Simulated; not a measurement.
TiC (rock salt, Fm-3m), PBEsol in a plane-wave PAW code, all energies at zero smearing, with the estimated change up to a 700 eV cutoff added, with one set of potentials and settings (totals compare only within such a set). Cell of 2 atoms (1 Ti, 1 C): -2722.429 eV.

```
element                reference phase  E (eV/atom)
-------  -----------------------------  -----------
Ti         P6/mmm, 3 atoms in the cell   -2473.9163
C        P6_3/mmc, 4 atoms in the cell    -246.6953
```

Formation energy per atom, worked out: (-2722.429 − 1×(-2473.9163) − 1×(-246.6953))/2 = -0.909 eV/atom (-88 kJ per mol of atoms), at 0 K, without zero-point energy or fitted corrections.

Measured, for comparison: ΔH_f (eV/atom) -0.96 [room temperature; 298 K; as given in Amanda Wang, Ryan Kingsbury, Matthew McDermott et al., Scientific Reports (2021), doi:10.1038/s41598-021-94550-5] against -0.91. The calculation is for a static lattice.

The cell was relaxed with PBEsol under the symmetry of its start; of distortions, only those at the zone centre were tested. No spin polarisation was allowed. The references are the lowest solids computed at this level, not always the standard phases.

Potentials: the earlier of the program's two PAW sets. The files were generated under PBE; for other functionals the program regenerates the frozen cores, and for LDA and PBEsol the local potential too.
